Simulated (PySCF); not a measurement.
# CH6Si: NMR shifts at several levels of theory

Aim: compute the NMR shifts of CH6Si (`C[SiH3]`) at several levels, and see how far they spread and what each costs.

Computed with PySCF 2.14.0, with density-fitted response routines of our own, on a single molecule in the gas phase. Atoms count from 0, in the outputs and in this text.

**Experimental background.**

C. Corminboeuf, T. Heine, J. Weber, Chem. Phys. Lett. 357 (2002) 1 reports: 29Si shift of Si1 against TMS (phase not stated) -65.2 ppm.

The results are compared with them further down.

### 1 The starting structure

8 atoms, charge 0, multiplicity 1; geometry from: GFN2-xTB. The atoms were then displaced at random by about 0.03 Å, so the start is not that level's minimum.

Bonds of the start (Å): C0–Si1 1.83, C0–H2 1.16, C0–H3 0.99, C0–H4 1.17, Si1–H5 1.49, Si1–H6 1.47, Si1–H7 1.48.

### 2 Relaxing the molecule at PBE0-D3(BJ)/def2-SVP

The job: settings as JSON, then the geometry in Å.

```
{"job": {"xc": "PBE0", "basis": "def2-SVP", "d3": "d3bj", "grid": 1, "shake": 0.03, "kind": "geom"}, "charge": 0, "multiplicity": 1}
C     -0.912740    -0.191370     0.026630
Si     0.890230     0.101970    -0.031530
H     -1.492650     0.471350     0.774880
H     -1.136620    -1.147240     0.181840
H     -1.436750     0.161410    -0.959080
H      1.226360     1.470280    -0.521790
H      1.523320    -0.894920    -0.913790
H      1.495190    -0.038310     1.310000
```

Run with:

```
OMP_NUM_THREADS=1 python probes_run.py task.json out
```

This one command runs all jobs of the session in turn.

Standard output:

```text
step   0  E = -330.89134295  max force = 0.123289
step   1  E = -330.90660850  max force = 0.007584
step   2  E = -330.90710673  max force = 0.003066
step   3  E = -330.90719009  max force = 0.000789
step   4  E = -330.90721065  max force = 0.000605
step   5  E = -330.90725978  max force = 0.001085
step   6  E = -330.90728669  max force = 0.000856
step   7  E = -330.90730864  max force = 0.000352
step   8  E = -330.90731565  max force = 0.000243
optimisation converged
```

Run time: 7.5 s. Hardware: 1 thread of Arm Neoverse V1, shared host; peak memory 0.27 GiB.

Relaxation path:

```csv
step,energy from step 0 (eV),largest force component (eV/Å)
0,0.0000,6.3398
1,-0.4154,0.3900
2,-0.4290,0.1577
3,-0.4312,0.0406
4,-0.4318,0.0311
5,-0.4331,0.0558
6,-0.4339,0.0440
7,-0.4344,0.0181
8,-0.4346,0.0125
```

Distances of close pairs at the start and the end, largest changes first:

```csv
bond,before (Å),after (Å),change (Å)
C0–H3,0.994,1.101,+0.107
C0–H4,1.171,1.101,-0.070
C0–H2,1.156,1.101,-0.055
C0–Si1,1.828,1.879,+0.052
Si1–H6,1.474,1.496,+0.022
Si1–H7,1.478,1.496,+0.018
Si1–H5,1.492,1.496,+0.004
```

The final coordinates are the input of the step that follows.

```csv
at the end point,value
point group (found at 0.08 Å tolerance),C3v
"rotational constants (GHz, main isotopes)","55.425, 10.853, 10.853"
dipole moment (D),0.80
```

### 3 Shielding tensors: HF/pcSseg-2

The job: settings as JSON, then the geometry in Å.

```
{"job": {"kind": "nmr", "xc": "HF", "basis": "pcSseg-2", "pop": false}, "charge": 0, "multiplicity": 1}
C     -0.962411    -0.142904     0.007734
Si     0.898562     0.113561    -0.040184
H     -1.434852     0.550038     0.720574
H     -1.204618    -1.170686     0.318806
H     -1.410765     0.029103    -0.982609
H      1.234480     1.510587    -0.456731
H      1.538293    -0.829191    -1.009931
H      1.497650    -0.127339     1.309501
```

Level: GIAO HF/pcSseg-2 NMR shielding, non-relativistic, gas phase.

Standard output:

```text
final grid: 55368 points
cycle   1  E = -330.2972469857  dE = -2.428e-01  |g| = 2.339e-01  |ddm| = 1.719e+00
cycle   2  E = -330.3200297927  dE = -2.278e-02  |g| = 6.393e-02  |ddm| = 2.339e-01
cycle   3  E = -330.3220657966  dE = -2.036e-03  |g| = 1.797e-02  |ddm| = 9.773e-02
cycle   4  E = -330.3221677560  dE = -1.020e-04  |g| = 3.221e-03  |ddm| = 1.743e-02
cycle   5  E = -330.3221749592  dE = -7.203e-06  |g| = 9.577e-04  |ddm| = 6.130e-03
cycle   6  E = -330.3221754884  dE = -5.292e-07  |g| = 3.108e-04  |ddm| = 1.645e-03
cycle   7  E = -330.3221755429  dE = -5.451e-08  |g| = 6.105e-05  |ddm| = 5.196e-04
cycle   8  E = -330.3221755457  dE = -2.828e-09  |g| = 1.098e-05  |ddm| = 1.231e-04
cycle   9  E = -330.3221755458  dE = -8.527e-11  |g| = 1.734e-06  |ddm| = 2.756e-05
converged SCF energy = -330.3221755458

GIAO shielding tensors (ppm)
atom      isotropic    diamagn.    paramagn.     s11        s22        s33       span
  0 C      199.270     243.026     -43.756    193.491    202.145    202.173      8.682
  1 Si     444.089     874.151    -430.062    423.478    423.865    484.924     61.445
  2 H       31.448      30.213       1.235     27.303     28.318     38.723     11.419
  3 H       31.447      30.191       1.257     27.299     28.328     38.714     11.415
  4 H       31.445      30.166       1.279     27.303     28.305     38.727     11.424
  5 H       27.950      28.956      -1.006     25.122     25.953     32.776      7.654
  6 H       27.950      28.948      -0.998     25.119     25.957     32.774      7.655
  7 H       27.951      28.971      -1.019     25.119     25.962     32.773      7.654
```

Wall time 2.8 s (1 thread of Arm Neoverse V1, shared host); peak memory 0.6 GiB.

Shifts follow as δ = σ(reference) − σ, with reference shieldings (ppm) from runs at the same level and on the same kind of geometry: 1H TMS 31.68, 13C TMS 191.5, 29Si TMS 383.0. The references are single molecules in the gas phase. Atoms listed in one row are averaged.

```csv
atoms,environment,σ (ppm),δ (ppm),measured
C0,methyl carbon bonded to Si,199.3,-7.8,–
"H5, H6, H7",hydrogen on a silicon bonded to C,27.95,3.73,–
"H2, H3, H4",hydrogen on a methyl carbon bonded to Si,31.45,0.24,–
Si1,"silicon bonded to C, 3 H",444.1,-61.1,-65.2
```

Measured values: C. Corminboeuf, T. Heine, J. Weber, Chem. Phys. Lett. 357 (2002) 1, against TMS.

### 4 Nuclear shieldings: LDA/pcSseg-2

Same as in step 3 but for these lines:

```diff
@@ -1,2 +1,2 @@
-{"job": {"kind": "nmr", "xc": "HF", "basis": "pcSseg-2", "pop": false}, "charge": 0, "multiplicity": 1}
+{"job": {"kind": "nmr", "xc": "LDA", "basis": "pcSseg-2", "pop": false}, "charge": 0, "multiplicity": 1}
 C     -0.962411    -0.142904     0.007734
```

Level: GIAO LDA/pcSseg-2 NMR shielding, non-relativistic, gas phase.

Standard output:

```text
coarse grid: 6432 points
cycle   1  E = -329.5993963070  dE = -2.005e-01  |g| = 4.734e-01  |ddm| = 1.813e+00
cycle   2  E = -329.4996693430  dE =  9.973e-02  |g| = 7.423e-01  |ddm| = 6.992e-01
cycle   3  E = -329.6537869203  dE = -1.541e-01  |g| = 6.456e-02  |ddm| = 4.994e-01
cycle   4  E = -329.6550305267  dE = -1.244e-03  |g| = 7.335e-03  |ddm| = 6.378e-02
cycle   5  E = -329.6550475873  dE = -1.706e-05  |g| = 2.317e-03  |ddm| = 1.068e-02
cycle   6  E = -329.6550487419  dE = -1.155e-06  |g| = 3.952e-04  |ddm| = 2.317e-03
final grid: 55368 points
cycle   7  E = -329.6549438226  dE = -3.262e-05  |g| = 2.790e-03  |ddm| = 1.775e-02
cycle   8  E = -329.6549408515  dE =  2.971e-06  |g| = 4.274e-03  |ddm| = 3.615e-03
cycle   9  E = -329.6549454043  dE = -4.553e-06  |g| = 4.554e-04  |ddm| = 2.561e-03
cycle  10  E = -329.6549454515  dE = -4.715e-08  |g| = 6.527e-05  |ddm| = 3.523e-04
cycle  11  E = -329.6549454526  dE = -1.068e-09  |g| = 1.494e-05  |ddm| = 7.859e-05
cycle  12  E = -329.6549454526  dE = -7.253e-11  |g| = 2.833e-06  |ddm| = 1.669e-05
converged SCF energy = -329.6549454526

GIAO shielding tensors (ppm)
atom      isotropic    diamagn.    paramagn.     s11        s22        s33       span
  0 C      193.658     246.036     -52.378    187.846    196.550    196.578      8.732
  1 Si     384.583     879.634    -495.051    359.213    359.674    434.862     75.649
  2 H       30.637      29.495       1.142     26.326     27.826     37.759     11.433
  3 H       30.635      29.481       1.154     26.318     27.836     37.750     11.432
  4 H       30.636      29.463       1.173     26.330     27.812     37.765     11.434
  5 H       26.631      28.000      -1.369     23.839     24.708     31.347      7.508
  6 H       26.630      27.996      -1.366     23.835     24.711     31.345      7.510
  7 H       26.631      28.010      -1.379     23.834     24.716     31.343      7.509
```

Run time: 7.6 s. Hardware: 1 thread of Arm Neoverse V1, shared host; peak memory 0.49 GiB.

This run: δ C0 -13.4, Si1 -81.5, H5 4.14, H2 0.14 ppm (means over like atoms).

### 5 NMR shieldings: PBE/pcSseg-2

Same as in step 4 but for these lines:

```diff
@@ -1,2 +1,2 @@
-{"job": {"kind": "nmr", "xc": "LDA", "basis": "pcSseg-2", "pop": false}, "charge": 0, "multiplicity": 1}
+{"job": {"kind": "nmr", "xc": "PBE", "basis": "pcSseg-2", "pop": false}, "charge": 0, "multiplicity": 1}
 C     -0.962411    -0.142904     0.007734
```

With the program's defaults for keys left out, this is: GIAO PBE/pcSseg-2 NMR shielding, non-relativistic, gas phase.

Standard output:

```text
coarse grid: 6432 points
cycle   1  E = -330.9608676129  dE = -2.041e-01  |g| = 4.441e-01  |ddm| = 1.804e+00
cycle   2  E = -330.8811535079  dE =  7.971e-02  |g| = 6.785e-01  |ddm| = 6.693e-01
cycle   3  E = -331.0101078448  dE = -1.290e-01  |g| = 5.622e-02  |ddm| = 4.651e-01
cycle   4  E = -331.0111002444  dE = -9.924e-04  |g| = 7.407e-03  |ddm| = 5.811e-02
cycle   5  E = -331.0111145841  dE = -1.434e-05  |g| = 1.493e-03  |ddm| = 8.119e-03
cycle   6  E = -331.0111152115  dE = -6.274e-07  |g| = 5.074e-04  |ddm| = 1.839e-03
final grid: 55368 points
cycle   7  E = -331.0173337463  dE = -4.358e-05  |g| = 7.489e-03  |ddm| = 2.148e-02
cycle   8  E = -331.0173084754  dE =  2.527e-05  |g| = 1.224e-02  |ddm| = 1.084e-02
cycle   9  E = -331.0173472451  dE = -3.877e-05  |g| = 4.997e-04  |ddm| = 7.250e-03
cycle  10  E = -331.0173473026  dE = -5.757e-08  |g| = 6.706e-05  |ddm| = 4.366e-04
cycle  11  E = -331.0173473039  dE = -1.208e-09  |g| = 1.742e-05  |ddm| = 7.095e-05
cycle  12  E = -331.0173473039  dE = -5.997e-11  |g| = 3.597e-06  |ddm| = 1.320e-05
converged SCF energy = -331.0173473039

GIAO shielding tensors (ppm)
atom      isotropic    diamagn.    paramagn.     s11        s22        s33       span
  0 C      190.404     244.968     -54.564    185.075    193.051    193.085      8.010
  1 Si     398.077     878.927    -480.850    373.963    374.384    445.886     71.923
  2 H       31.004      29.750       1.254     26.945     28.261     37.806     10.861
  3 H       31.002      29.730       1.272     26.938     28.271     37.797     10.859
  4 H       31.002      29.711       1.292     26.949     28.248     37.811     10.862
  5 H       27.181      28.649      -1.467     24.475     25.291     31.778      7.303
  6 H       27.181      28.642      -1.461     24.471     25.294     31.776      7.305
  7 H       27.181      28.660      -1.479     24.471     25.299     31.775      7.304
```

Run time: 8.8 s. Hardware: 1 thread of Arm Neoverse V1, shared host; peak memory 0.55 GiB.

This run: δ C0 -11.0, Si1 -74.6, H5 4.00, H2 0.18 ppm (means over like atoms).

### 6 Nuclear shieldings: BLYP/pcSseg-2

Same as in step 5 but for these lines:

```diff
@@ -1,2 +1,2 @@
-{"job": {"kind": "nmr", "xc": "PBE", "basis": "pcSseg-2", "pop": false}, "charge": 0, "multiplicity": 1}
+{"job": {"kind": "nmr", "xc": "BLYP", "basis": "pcSseg-2", "pop": false}, "charge": 0, "multiplicity": 1}
 C     -0.962411    -0.142904     0.007734
```

With the program's defaults for keys left out, this is: GIAO BLYP/pcSseg-2 NMR shielding, non-relativistic, gas phase.

Standard output:

```text
coarse grid: 6432 points
cycle   1  E = -331.1400616610  dE = -2.036e-01  |g| = 4.712e-01  |ddm| = 1.805e+00
cycle   2  E = -331.0468387212  dE =  9.322e-02  |g| = 7.257e-01  |ddm| = 7.226e-01
cycle   3  E = -331.1947856041  dE = -1.479e-01  |g| = 6.313e-02  |ddm| = 5.063e-01
cycle   4  E = -331.1960455630  dE = -1.260e-03  |g| = 9.855e-03  |ddm| = 6.534e-02
cycle   5  E = -331.1960677538  dE = -2.219e-05  |g| = 2.281e-03  |ddm| = 9.831e-03
cycle   6  E = -331.1960693795  dE = -1.626e-06  |g| = 6.438e-04  |ddm| = 3.059e-03
final grid: 55368 points
cycle   7  E = -331.2031779873  dE = -3.534e-05  |g| = 5.352e-03  |ddm| = 1.984e-02
cycle   8  E = -331.2031647617  dE =  1.323e-05  |g| = 8.809e-03  |ddm| = 7.712e-03
cycle   9  E = -331.2031847615  dE = -2.000e-05  |g| = 4.223e-04  |ddm| = 5.251e-03
cycle  10  E = -331.2031848016  dE = -4.003e-08  |g| = 8.466e-05  |ddm| = 3.605e-04
cycle  11  E = -331.2031848028  dE = -1.209e-09  |g| = 2.484e-05  |ddm| = 9.768e-05
cycle  12  E = -331.2031848030  dE = -1.938e-10  |g| = 5.164e-06  |ddm| = 2.911e-05
converged SCF energy = -331.2031848030

GIAO shielding tensors (ppm)
atom      isotropic    diamagn.    paramagn.     s11        s22        s33       span
  0 C      185.268     243.070     -57.802    180.631    187.570    187.602      6.972
  1 Si     385.521     878.102    -492.582    360.844    361.244    434.475     73.631
  2 H       31.181      29.984       1.196     27.375     28.561     37.605     10.229
  3 H       31.179      29.967       1.212     27.369     28.571     37.597     10.228
  4 H       31.179      29.950       1.229     27.379     28.548     37.610     10.231
  5 H       27.436      28.750      -1.314     24.799     25.587     31.921      7.122
  6 H       27.436      28.744      -1.309     24.796     25.591     31.920      7.124
  7 H       27.437      28.762      -1.325     24.796     25.596     31.919      7.123
```

Run time: 8.8 s. Hardware: 1 thread of Arm Neoverse V1, shared host; peak memory 0.55 GiB.

In short: δ C0 -10.3, Si1 -75.9, H5 3.94, H2 0.20 ppm (means over like atoms).

### 7 Shielding tensors: BP86/pcSseg-2

Same as in step 6 but for these lines:

```diff
@@ -1,2 +1,2 @@
-{"job": {"kind": "nmr", "xc": "BLYP", "basis": "pcSseg-2", "pop": false}, "charge": 0, "multiplicity": 1}
+{"job": {"kind": "nmr", "xc": "BP86", "basis": "pcSseg-2", "pop": false}, "charge": 0, "multiplicity": 1}
 C     -0.962411    -0.142904     0.007734
```

Level: GIAO BP86/pcSseg-2 NMR shielding, non-relativistic, gas phase.

Standard output:

```text
coarse grid: 6432 points
cycle   1  E = -331.2123120104  dE = -2.053e-01  |g| = 4.385e-01  |ddm| = 1.797e+00
cycle   2  E = -331.1392960115  dE =  7.302e-02  |g| = 6.601e-01  |ddm| = 6.398e-01
cycle   3  E = -331.2600742327  dE = -1.208e-01  |g| = 5.476e-02  |ddm| = 4.431e-01
cycle   4  E = -331.2610224731  dE = -9.482e-04  |g| = 7.340e-03  |ddm| = 5.656e-02
cycle   5  E = -331.2610378060  dE = -1.533e-05  |g| = 1.559e-03  |ddm| = 8.208e-03
cycle   6  E = -331.2610385029  dE = -6.969e-07  |g| = 5.400e-04  |ddm| = 2.009e-03
final grid: 55368 points
cycle   7  E = -331.2676078526  dE = -4.186e-05  |g| = 4.156e-03  |ddm| = 2.083e-02
cycle   8  E = -331.2676011185  dE =  6.734e-06  |g| = 6.391e-03  |ddm| = 5.790e-03
cycle   9  E = -331.2676117864  dE = -1.067e-05  |g| = 4.488e-04  |ddm| = 3.920e-03
cycle  10  E = -331.2676118326  dE = -4.621e-08  |g| = 1.178e-04  |ddm| = 4.053e-04
cycle  11  E = -331.2676118370  dE = -4.304e-09  |g| = 2.994e-05  |ddm| = 1.294e-04
cycle  12  E = -331.2676118371  dE = -1.392e-10  |g| = 2.699e-06  |ddm| = 2.259e-05
converged SCF energy = -331.2676118371

GIAO shielding tensors (ppm)
atom      isotropic    diamagn.    paramagn.     s11        s22        s33       span
  0 C      189.901     245.152     -55.251    184.483    192.593    192.627      8.145
  1 Si     395.945     878.961    -483.017    372.239    372.663    442.932     70.693
  2 H       31.064      29.868       1.197     27.053     28.335     37.805     10.752
  3 H       31.063      29.848       1.214     27.047     28.345     37.797     10.750
  4 H       31.063      29.829       1.234     27.057     28.322     37.810     10.753
  5 H       27.240      28.682      -1.442     24.543     25.347     31.832      7.289
  6 H       27.240      28.676      -1.436     24.539     25.350     31.830      7.291
  7 H       27.241      28.694      -1.453     24.538     25.355     31.829      7.290
```

Wall time 8.8 s (1 thread of Arm Neoverse V1, shared host); peak memory 0.55 GiB.

In short: δ C0 -10.7, Si1 -73.9, H5 3.99, H2 0.17 ppm (means over like atoms).

### 8 Nuclear shieldings: OPBE/pcSseg-2

Same as in step 7 but for these lines:

```diff
@@ -1,2 +1,2 @@
-{"job": {"kind": "nmr", "xc": "BP86", "basis": "pcSseg-2", "pop": false}, "charge": 0, "multiplicity": 1}
+{"job": {"kind": "nmr", "xc": "OPBE", "basis": "pcSseg-2", "pop": false}, "charge": 0, "multiplicity": 1}
 C     -0.962411    -0.142904     0.007734
```

Method: GIAO OPBE/pcSseg-2 NMR shielding, non-relativistic, gas phase.

Standard output:

```text
coarse grid: 6432 points
cycle   1  E = -331.1348929313  dE = -2.210e-01  |g| = 3.881e-01  |ddm| = 1.831e+00
cycle   2  E = -331.0814564051  dE =  5.344e-02  |g| = 5.752e-01  |ddm| = 6.218e-01
cycle   3  E = -331.1753621612  dE = -9.391e-02  |g| = 4.040e-02  |ddm| = 4.072e-01
cycle   4  E = -331.1759163121  dE = -5.542e-04  |g| = 7.252e-03  |ddm| = 4.969e-02
cycle   5  E = -331.1759332174  dE = -1.691e-05  |g| = 1.113e-03  |ddm| = 8.683e-03
cycle   6  E = -331.1759335312  dE = -3.138e-07  |g| = 1.959e-04  |ddm| = 1.238e-03
final grid: 55368 points
cycle   7  E = -331.1779911439  dE = -1.248e-04  |g| = 9.064e-03  |ddm| = 3.630e-02
cycle   8  E = -331.1779764112  dE =  1.473e-05  |g| = 1.031e-02  |ddm| = 1.010e-02
cycle   9  E = -331.1780025841  dE = -2.617e-05  |g| = 2.292e-03  |ddm| = 7.408e-03
cycle  10  E = -331.1780038412  dE = -1.257e-06  |g| = 1.271e-04  |ddm| = 1.432e-03
cycle  11  E = -331.1780038447  dE = -3.553e-09  |g| = 7.304e-05  |ddm| = 1.610e-04
cycle  12  E = -331.1780038461  dE = -1.355e-09  |g| = 5.873e-06  |ddm| = 6.204e-05
cycle  13  E = -331.1780038461  dE = -8.129e-12  |g| = 1.310e-06  |ddm| = 7.573e-06
converged SCF energy = -331.1780038461

GIAO shielding tensors (ppm)
atom      isotropic    diamagn.    paramagn.     s11        s22        s33       span
  0 C      194.056     246.402     -52.346    188.876    196.622    196.670      7.794
  1 Si     422.403     879.607    -457.204    399.889    400.310    467.008     67.119
  2 H       31.012      29.472       1.541     26.845     28.160     38.031     11.186
  3 H       31.010      29.444       1.566     26.838     28.170     38.023     11.185
  4 H       31.011      29.420       1.591     26.850     28.147     38.036     11.187
  5 H       27.263      29.022      -1.759     24.553     25.365     31.871      7.318
  6 H       27.262      29.011      -1.748     24.549     25.368     31.870      7.320
  7 H       27.263      29.036      -1.773     24.548     25.373     31.868      7.320
```

Run time: 9.3 s. Hardware: 1 thread of Arm Neoverse V1, shared host; peak memory 0.55 GiB.

In short: δ C0 -9.6, Si1 -66.8, H5 3.94, H2 0.19 ppm (means over like atoms).

### 9 Nuclear shieldings: KT2/pcSseg-2

Same as in step 8 but for these lines:

```diff
@@ -1,2 +1,2 @@
-{"job": {"kind": "nmr", "xc": "OPBE", "basis": "pcSseg-2", "pop": false}, "charge": 0, "multiplicity": 1}
+{"job": {"kind": "nmr", "xc": "KT2", "basis": "pcSseg-2", "pop": false}, "charge": 0, "multiplicity": 1}
 C     -0.962411    -0.142904     0.007734
```

Method: GIAO KT2/pcSseg-2 NMR shielding, non-relativistic, gas phase.

Standard output:

```text
coarse grid: 6432 points
cycle   1  E = -334.3984039865  dE = -2.011e-01  |g| = 3.912e-01  |ddm| = 1.730e+00
cycle   2  E = -334.3456064686  dE =  5.280e-02  |g| = 5.722e-01  |ddm| = 6.027e-01
cycle   3  E = -334.4395302566  dE = -9.392e-02  |g| = 4.549e-02  |ddm| = 3.973e-01
cycle   4  E = -334.4402065400  dE = -6.763e-04  |g| = 7.166e-03  |ddm| = 5.430e-02
cycle   5  E = -334.4402226931  dE = -1.615e-05  |g| = 1.544e-03  |ddm| = 9.705e-03
cycle   6  E = -334.4402234266  dE = -7.336e-07  |g| = 5.395e-04  |ddm| = 2.056e-03
final grid: 55368 points
cycle   7  E = -334.4573835699  dE = -1.176e-04  |g| = 1.186e-02  |ddm| = 4.102e-02
cycle   8  E = -334.4573724299  dE =  1.114e-05  |g| = 1.101e-02  |ddm| = 1.141e-02
cycle   9  E = -334.4573947798  dE = -2.235e-05  |g| = 3.281e-03  |ddm| = 8.533e-03
cycle  10  E = -334.4573976507  dE = -2.871e-06  |g| = 3.166e-04  |ddm| = 2.128e-03
cycle  11  E = -334.4573976798  dE = -2.913e-08  |g| = 6.745e-05  |ddm| = 3.776e-04
cycle  12  E = -334.4573976813  dE = -1.563e-09  |g| = 6.950e-06  |ddm| = 6.956e-05
cycle  13  E = -334.4573976814  dE = -1.796e-11  |g| = 4.897e-07  |ddm| = 9.258e-06
converged SCF energy = -334.4573976814

GIAO shielding tensors (ppm)
atom      isotropic    diamagn.    paramagn.     s11        s22        s33       span
  0 C      192.934     245.485     -52.551    187.605    195.580    195.618      8.013
  1 Si     423.984     881.348    -457.364    400.947    401.340    469.666     68.719
  2 H       31.015      29.934       1.081     26.891     28.251     37.904     11.013
  3 H       31.014      29.913       1.100     26.884     28.261     37.896     11.011
  4 H       31.014      29.891       1.123     26.895     28.238     37.909     11.015
  5 H       27.242      28.570      -1.328     24.511     25.324     31.892      7.381
  6 H       27.242      28.562      -1.320     24.507     25.328     31.890      7.383
  7 H       27.242      28.581      -1.339     24.506     25.332     31.888      7.382
```

Run time: 9.3 s. Hardware: 1 thread of Arm Neoverse V1, shared host; peak memory 0.55 GiB.

Key values: δ C0 -10.7, Si1 -73.0, H5 3.93, H2 0.16 ppm (means over like atoms).

[end of part 1 of 2]
